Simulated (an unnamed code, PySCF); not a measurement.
System: formic acid, CH₂O₂ (charge 0, singlet). SMILES: O=CO
Structure (B3LYP-D3(BJ)/def2-TZVP (unnamed code) minimum search):
```
C
O 1 1.1967
O 1 1.3439 2 125.18
H 3 0.9719 1 107.71 2 0.00
H 1 1.0974 2 125.25 3 -180.00
```
Charge 0, spin multiplicity 1.

B3LYP/6-31G* beside other levels, property by property. Conventions: non-relativistic; six Cartesian d functions in 6-31G* and its kin unless marked 5d; dispersion terms only where a functional's name holds one; valence correlation only; open shells spin-unrestricted; atomisation electronic, to ground-state atoms; each state is the SCF solution reached for its charge and spin; spin-orbit terms left out. CBS marks a two-point X^-3 extrapolation of the correlation energy; Hartree-Fock from the larger set. [CCSD(T)-MP2]/basis is that difference in the basis named. First-principles rows: single points at B3LYP-D3(BJ) geometries (unnamed code), with unscaled harmonic terms from B3LYP/6-31G* at its own minima, enthalpies of formation by atomisation with measured atoms. Anions need diffuse functions, which STO-3G, LANL2DZ, def2-SVP, cc-pVDZ and Pople sets without + lack. Levels can end on unlike triplets.

Measured values: G2/97 table in ASE (Curtiss et al.); G2/97 table in ASE (Curtiss et al.); G2/97 table in ASE (Curtiss et al.), the entry of HO doubted and unchecked; they hold spin-orbit and core effects, anharmonicity and other conformers. Coupled cluster (unnamed code) is a level with limits of its own, used here on species with T1 under 0.025 (0.045 for open shells) and stable references: (a) RI-MP2/CBS(aug-cc-pVTZ,aug-cc-pVQZ)+[CCSD(T)-MP2]/aug-cc-pVTZ; (b) RI-MP2/CBS(cc-pVTZ,cc-pVQZ)+[CCSD(T)-MP2]/cc-pVTZ; (c) CCSD(T)/CBS(cc-pVTZ,cc-pVQZ).

| property | B3LYP/6-31G* (unnamed code) | PBE/def2-TZVPD (unnamed code) | PBE0/def2-TZVPD (unnamed code) | M06-2X/def2-TZVPD (PySCF) | to compare with |
|---|---|---|---|---|---|
| proton affinity at O (heteroatom site), enthalpy at 298 K, to OC=[OH+] in its C2v conformer, not the lowest (kcal/mol) | 174.0 | 172.5 | 174.9 | 173.0 | 173.8 coupled cluster (b) |
| C-H bond dissociation enthalpy at 298 K, to O=[C]O in its cis conformer, not the lowest, + H atom (kcal/mol) | 98.2 | 94.5 | 95.9 | 99.1 | 100.6 coupled cluster (a) |
| atomisation energy (kcal/mol) | 494.0 | 521.2 | 499.3 | 501.2 | 500.3 coupled cluster (c) |
| deprotonation enthalpy (C-H bond) at 298 K, to O=[C-]O + H+ (kcal/mol) | 400.5 | 375.3 | 381.1 | 377.9 | 378.3 coupled cluster (a) |
| C-O bond dissociation enthalpy at 298 K, to [OH] (HO) + [CH]=O (CHO) (kcal/mol) | 108.2 | 111.2 | 108.2 | 110.9 | 109.9 measured |
| enthalpy of formation at 298 K (kcal/mol) | -83.3 | -110.5 | -88.6 | -90.5 | -90.5 measured |
| vertical triplet-singlet gap, E(triplet) - E(singlet) (eV) | 5.45 | 5.32 | 5.19 | 5.46 | 5.62 coupled cluster (a) |
| vertical ionisation energy to the doublet (eV) | 11.27 | 11.31 | 11.35 | 11.61 | 11.65 coupled cluster (a) |

As the rows show:
- proton affinity at O (heteroatom site), enthalpy at 298 K, to OC=[OH+]: B3LYP/6-31G* lies 0.2 kcal/mol above coupled cluster. The cation here has both O-H hydrogens turned towards each other; with one turned away it is more stable, so the proton affinity to the lowest conformer is larger than these values.
- C-H bond dissociation enthalpy at 298 K, to O=[C]O + H atom: B3LYP/6-31G* lies 2.4 kcal/mol below coupled cluster. The radical here keeps the acid's O-H hydrogen turned towards the other oxygen; with it turned away the radical is more stable, so the bond dissociation enthalpy to the lowest conformer is smaller than coupled cluster gives here.
- atomisation energy: B3LYP/6-31G* lies 6.3 kcal/mol below coupled cluster.
- deprotonation enthalpy (C-H bond) at 298 K, to O=[C-]O + H+: B3LYP/6-31G* lies 22.2 kcal/mol above coupled cluster.
- C-O bond dissociation enthalpy at 298 K, to [OH] (HO) + [CH]=O (CHO): B3LYP/6-31G* lies 1.7 kcal/mol below the measured value.
- enthalpy of formation at 298 K: B3LYP/6-31G* lies 7.2 kcal/mol above the measured value.
- vertical triplet-singlet gap, E(triplet) - E(singlet): B3LYP/6-31G* lies 0.17 eV below coupled cluster.
- vertical ionisation energy to the doublet: B3LYP/6-31G* lies 0.38 eV below coupled cluster.

The properties are those with a value to compare with, at most eight drawn at random. No case is left out for the size of its miss. Left out are saddle points of the reference geometry, anions that the best level run finds unbound, excited spin states, species near biochemistry, cases with under five habitual levels, runs that failed or whose electronic state is in doubt, and table entries that another table contradicts.
